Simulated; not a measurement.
In plane-wave PAW PBE+D3(BJ), Fe in the bcc (W type) structure (Im-3m) relaxes to a = 2.805 Å.

Electronic character: metallic (no gap). The magnetic state found is ferromagnetic.

The bulk modulus is 210 GPa.

Measured, for comparison: a (Å) 2.853 [static lattice; 0 K; as given in Daniel Mejia-Rodriguez, S. B. Trickey, Physical review. B. (2018), arXiv:1807.09216] against 2.805; B₀ (GPa) 174 [static lattice; 0 K; as given in H. Levämäki, M. P. J. Punkkinen, K. Kokko et al., Physical Review B (2014), arXiv:1402.3671] against 210. The calculation is for a static lattice.

Symmetry was held in the PBE+D3(BJ) relaxation. Magnetic state: ferromagnetic, chosen from 3 collinear starts compared on coarse meshes (ties went to the first, and starts can fall back to one state), not a proven ground state. Textbook magnetic order: ferromagnetic. The pairwise dispersion correction was not fitted to metals.

Potentials: the later of the program's two PAW sets.
